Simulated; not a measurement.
# CH3BO: one molecule under many settings, part 2 of 2

Gaussian basis; the settings change from run to run. Earlier steps stand in the parts before.

## Step 7: wB97X-V/def2-TZVPP

This run has a grid of angular degree 47.

Input file in.yaml:

```yaml
crystal:
  periodic: [false, false, false]
  atoms:
    - {symbol: B, position_ang: [-0.656446, -0.423098, -0.388629]}
    - {symbol: C, position_ang: [0.579005, 0.136266, 0.275477]}
    - {symbol: O, position_ang: [-0.667589, 0.874741, -0.112406]}
    - {symbol: H, position_ang: [-1.387243, -1.212977, -0.880932]}
    - {symbol: H, position_ang: [1.447989, 0.458468, -0.290843]}
    - {symbol: H, position_ang: [0.726384, 0.102602, 1.351034]}
basis:
  gaussian: {orbitals: def2-TZVPP, final_grid: {core_spheres: 20, valence_spheres: 16, degree: 47}}
hamiltonian: {xc: {name: wB97X-V}}
output: {forces: true}
```

The run is started by

```sh
$ dft run in.yaml --threads 2 --pin off --events-out ev --progress --plain --max-ram 4352MiB
```

Log:

```text
Functional definition: wB97X-V
  name "wB97X-V"
  cite "Mardirossian & Head-Gordon, Phys. Chem. Chem. Phys. 16, 9904 (2014) doi:10.1039/C3CP54374A"
  cite "Becke, J. Chem. Phys. 107, 8554 (1997) doi:10.1063/1.475007"
  cite "Vydrov & Van Voorhis, J. Chem. Phys. 133, 244103 (2010) doi:10.1063/1.3521275"
  parameter omega = 0.3/bohr
  parameter cx = 0.167
  parameter cx1 = 0.603
  parameter cx2 = 1.194
  parameter css0 = 0.556
  parameter css1 = -0.257
  parameter cos0 = 1.219
  parameter cos1 = -1.850
  parameter b = 6.0
  parameter c = 0.01
  exchange = spin_sum(e_x_unif_sr(omega)*poly(b97_u_x, 1 - cx, cx1, cx2)) + cx*exact_x_sr(omega) + exact_x_lr(omega)
  correlation = spin_sum(e_c_pw_same_spin*poly(b97_u_same, css0, css1))
      + integral(e_c_pw_opposite_spin*poly(b97_u_opposite, cos0, cos1)) + vv10(b, c)
677 factors; their error is unknown
175 factors; integrals over basis functions are off by at most 1.1e-5 eV
mean field evaluation 1: about -3805.7427 eV, gradient 4.1e1 eV
mean field evaluation 2: about -3805.2510 eV, gradient 4.8e1 eV
mean field evaluation 4: about -3808.9142 eV, gradient 1.9e0 eV
mean field evaluation 8: about -3808.9221 eV, gradient 5.3e-2 eV
mean field -3808.92215077 eV, -139.9753072606 hartree, gradient 3.3e-5 eV, S^2 0.000000; 0 other end points of the search recorded, 0 dependent functions left out
the calculation of the forces begins
reference -3808.92214901 eV, -139.9753071959 hartree; 11, 11 occupied and 124, 124 virtual orbitals, 677 factors
Total energy: -3808.92214901 eV, -139.9753071959 hartree
Atom 0 at    -0.656446    -0.423098    -0.388629 Å, force    -0.109982    -0.220400    -0.096770 eV/Å
Atom 1 at     0.579005     0.136266     0.275477 Å, force     0.147125    -0.002987     0.064209 eV/Å
Atom 2 at    -0.667589     0.874741    -0.112406 Å, force    -0.047099     0.219480     0.027375 eV/Å
Atom 3 at    -1.387243    -1.212977    -0.880932 Å, force     0.002373    -0.009774    -0.000967 eV/Å
Atom 4 at     1.447989     0.458468    -0.290843 Å, force     0.005922     0.007567    -0.001719 eV/Å
Atom 5 at     0.726384     0.102602     1.351034 Å, force     0.001661     0.006114     0.007872 eV/Å
Dipole moment:     0.155851    -0.226579     0.019430 e Å
```

Run time: 3.3 s. Hardware: 2 threads of Arm Neoverse V1, shared host.

Largest force 0.265 eV/Å, dipole 1.32 D.

## Step 8: PBE/cc-pVTZ

in.yaml: that of step 7 with these lines changed.

```diff
@@ -10,4 +10,4 @@
 basis:
-  gaussian: {orbitals: def2-TZVPP, final_grid: {core_spheres: 20, valence_spheres: 16, degree: 47}}
-hamiltonian: {xc: {name: wB97X-V}}
+  gaussian: {orbitals: cc-pVTZ}
+hamiltonian: {xc: {name: PBE}}
 output: {forces: true}
```

Same command.

Log:

```text
Functional definition: PBE
  name "PBE"
  cite "Perdew, Burke & Ernzerhof, Phys. Rev. Lett. 77, 3865 (1996) doi:10.1103/PhysRevLett.77.3865"
  parent pbe
  parameter kappa = 0.804
  parameter beta = 0.06672455060314922
  exchange = pbe_x(kappa = kappa, mu = beta*pi^2/3)
  correlation = pbe_c(beta = beta)
723 factors; their error is unknown
mean field evaluation 1: about -3799.2882 eV, gradient 5.3e1 eV
mean field evaluation 2: about -3783.8149 eV, gradient 1.0e2 eV
mean field evaluation 4: about -3805.0901 eV, gradient 8.1e0 eV
mean field evaluation 8: about -3805.2285 eV, gradient 1.2e-1 eV
mean field evaluation 16: about -3805.2075 eV, gradient 6.9e-5 eV
mean field -3805.20752074 eV, -139.8387971248 hartree, gradient 1.4e-5 eV, S^2 0.000000; 0 other end points of the search recorded, 0 dependent functions left out
the calculation of the forces begins
reference -3805.20755311 eV, -139.8387983143 hartree; 11, 11 occupied and 121, 121 virtual orbitals, 723 factors
Total energy: -3805.20755311 eV, -139.8387983143 hartree
Atom 0 at    -0.656446    -0.423098    -0.388629 Å, force    -0.098177    -0.566754    -0.166543 eV/Å
Atom 1 at     0.579005     0.136266     0.275477 Å, force     0.433440    -0.253647     0.135706 eV/Å
Atom 2 at    -0.667589     0.874741    -0.112406 Å, force    -0.506282     0.835491    -0.041026 eV/Å
Atom 3 at    -1.387243    -1.212977    -0.880932 Å, force    -0.085211    -0.073626    -0.053307 eV/Å
Atom 4 at     1.447989     0.458468    -0.290843 Å, force     0.204996     0.066878    -0.112298 eV/Å
Atom 5 at     0.726384     0.102602     1.351034 Å, force     0.051232    -0.008342     0.237467 eV/Å
Dipole moment:     0.140879    -0.173032     0.024447 e Å
```

Run time: 1.1 s. Hardware: 2 threads of Arm Neoverse V1, shared host.

Largest force 0.978 eV/Å, dipole 1.08 D.

## Step 9: wB97X/aug-cc-pVDZ

Set apart from the defaults: the search for lower states set to off.

in.yaml: that of step 8 with these lines changed.

```diff
@@ -10,4 +10,4 @@
 basis:
-  gaussian: {orbitals: cc-pVTZ}
-hamiltonian: {xc: {name: PBE}}
-output: {forces: true}
+  gaussian: {orbitals: aug-cc-pVDZ}
+hamiltonian: {xc: {name: wB97X}}
+scf: {lower_state_search: off}
```

The command is unchanged.

Log:

```text
Functional definition: wB97X
  name "wB97X"
  cite "Chai & Head-Gordon, J. Chem. Phys. 128, 084106 (2008) doi:10.1063/1.2834918"
  cite "Becke, J. Chem. Phys. 107, 8554 (1997) doi:10.1063/1.475007"
  parameter omega = 0.3/bohr
  parameter cx = 0.157706
  parameter cx1 = 0.726479
  parameter cx2 = 1.04760
  parameter cx3 = -5.70635
  parameter cx4 = 13.2794
  parameter css1 = -4.33879
  parameter css2 = 18.2308
  parameter css3 = -31.7430
  parameter css4 = 17.2901
  parameter cos1 = 2.37031
  parameter cos2 = -11.3995
  parameter cos3 = 6.58405
  parameter cos4 = -3.78132
  # The coefficients of nought are those of the uniform gas.
  exchange = spin_sum(e_x_unif_sr(omega)*poly(b97_u_x, 1 - cx, cx1, cx2, cx3, cx4)) + cx*exact_x_sr(omega)
      + exact_x_lr(omega)
  correlation = spin_sum(e_c_pw_same_spin*poly(b97_u_same, 1, css1, css2, css3, css4))
      + integral(e_c_pw_opposite_spin*poly(b97_u_opposite, 1, cos1, cos2, cos3, cos4))
these checks for a lower state are left out or cut short: stability, starts, cluster_reference, orbital_swaps, neighbouring_geometries, increment
788 factors; their error is unknown
401 factors; integrals over basis functions are off by at most 6.2e-6 eV
mean field evaluation 1: about -3804.2110 eV, gradient 4.2e1 eV
mean field evaluation 2: about -3803.7141 eV, gradient 4.9e1 eV
mean field evaluation 4: about -3807.9453 eV, gradient 1.9e0 eV
mean field evaluation 8: about -3807.9423 eV, gradient 3.5e-2 eV
mean field evaluation 16: about -3807.9423 eV, gradient 8.6e-6 eV
mean field -3807.94233909 eV, -139.9392998457 hartree, gradient 8.6e-6 eV, S^2 0.000000; 0 other end points of the search recorded, 0 dependent functions left out
reference -3807.94229961 eV, -139.9392983947 hartree; 11, 11 occupied and 85, 85 virtual orbitals, 788 factors
Total energy: -3807.94229961 eV, -139.9392983947 hartree
Checks for a lower state left out: stability, starts, cluster_reference, orbital_swaps, neighbouring_geometries, increment
```

It took 1.3 s on 2 threads of Arm Neoverse V1, shared host.

## Step 10: B3LYP/def2-mTZVP

Set apart from the defaults: coordinates scaled by 1.05.

Input file in.yaml:

```yaml
crystal:
  periodic: [false, false, false]
  atoms:
    - {symbol: B, position_ang: [-0.689268, -0.444253, -0.408061]}
    - {symbol: C, position_ang: [0.607955, 0.143079, 0.289251]}
    - {symbol: O, position_ang: [-0.700968, 0.918478, -0.118027]}
    - {symbol: H, position_ang: [-1.456605, -1.273626, -0.924979]}
    - {symbol: H, position_ang: [1.520389, 0.481392, -0.305385]}
    - {symbol: H, position_ang: [0.762703, 0.107732, 1.418586]}
basis:
  gaussian: {orbitals: def2-mTZVP}
hamiltonian: {xc: {name: B3LYP}}
output: {forces: true}
```

Launched as before.

Log:

```text
Functional definition: B3LYP
  name "B3LYP"
  cite "Stephens, Devlin, Chabalowski & Frisch, J. Phys. Chem. 98, 11623 (1994) doi:10.1021/j100096a001"
  cite "Becke, Phys. Rev. A 38, 3098 (1988) doi:10.1103/PhysRevA.38.3098"
  cite "Lee, Yang & Parr, Phys. Rev. B 37, 785 (1988) doi:10.1103/PhysRevB.37.785"
  cite "Vosko, Wilk & Nusair, Can. J. Phys. 58, 1200 (1980) doi:10.1139/p80-159"
  parameter a0 = 0.2
  parameter ax = 0.72
  parameter ac = 0.81
  exchange = (1 - a0 - ax)*slater_x + ax*b88_x + a0*exact_x
  correlation = (1 - ac)*vwn_rpa_c + ac*lyp_c
671 factors; integrals over basis functions are off by at most 1.2e-3 eV
mean field evaluation 1: about -3805.0149 eV, gradient 4.8e1 eV
mean field evaluation 2: about -3791.8133 eV, gradient 9.5e1 eV
mean field evaluation 4: about -3809.6859 eV, gradient 5.4e0 eV
mean field evaluation 8: about -3809.7470 eV, gradient 3.3e-1 eV
mean field evaluation 16: about -3809.7473 eV, gradient 1.3e-5 eV
mean field -3809.74727932 eV, -140.0056301755 hartree, gradient 1.3e-5 eV, S^2 0.000000; 0 other end points of the search recorded, 0 dependent functions left out
the calculation of the forces begins
reference -3809.74749962 eV, -140.0056382715 hartree; 11, 11 occupied and 60, 60 virtual orbitals, 671 factors
Total energy: -3809.74749962 eV, -140.0056382715 hartree
Atom 0 at    -0.689268    -0.444253    -0.408061 Å, force     0.548694     2.057103     0.686047 eV/Å
Atom 1 at     0.607955     0.143079     0.289251 Å, force    -0.464383    -0.088090    -0.222932 eV/Å
Atom 2 at    -0.700968     0.918478    -0.118027 Å, force     0.678764    -2.666431    -0.278805 eV/Å
Atom 3 at    -1.456605    -1.273626    -0.924979 Å, force     0.883051     0.958333     0.595803 eV/Å
Atom 4 at     1.520389     0.481392    -0.305385 Å, force    -1.374979    -0.402915     0.865697 eV/Å
Atom 5 at     0.762703     0.107732     1.418586 Å, force    -0.271148     0.141999    -1.645811 eV/Å
Dipole moment:     0.168720    -0.263906     0.016998 e Å
```

Wall time 0.9 s (2 threads of Arm Neoverse V1, shared host).

Largest force 2.766 eV/Å, dipole 1.51 D.

## Step 11: All runs side by side

```tsv
level	charge	multiplicity	geometry	functions	energy (eV)	time
HSE06/pcseg-2	0	1	shaken	132	-3804.689	1.1 s
wB97X/cc-pVTZ	0	1	relaxed	132	-3808.946	5.5 s
MP2/def2-TZVP	0	1	relaxed	111	-3801.013	2 s
wB97/x2c-TZVPPall	0	1	relaxed	135	-3811.433	2.8 s
wB97X/aug-pcseg-2	0	3	relaxed	207	-3803.523	33 s
wB97X-V/def2-TZVPP	0	1	relaxed	135	-3808.922	3.3 s
PBE/cc-pVTZ	0	1	relaxed	132	-3805.208	1.1 s
wB97X/aug-cc-pVDZ	0	1	relaxed	96	-3807.942	1.3 s
B3LYP/def2-mTZVP	0	1	scaled	71	-3809.747	0.9 s
```

## Step 12: Summary of results

The summary covers parts 1 to 2.

| quantity | value |
| --- | --- |
| runs | 9 |
| quickest | B3LYP/def2-mTZVP, 0.9 s |
| slowest | wB97X/aug-pcseg-2, 33 s |
| spread of total energies, same state and geometry | 10.4 eV |
| dipole, same state and geometry | 1.08 to 1.32 D |

**Reading.** Run time spans a factor of 36, from B3LYP/def2-mTZVP to wB97X/aug-pcseg-2. The jobs differ in tasks and options as well as level. Total energies at one charge and spin differ by 10 eV between levels, so only differences within one level mean anything. At the PBE0-D4/def2-TZVP geometry and in the same state, runs without warnings or point charges leave forces up to 0.98 eV/Å (PBE/cc-pVTZ), against 4.3 eV/Å where the atoms were moved.
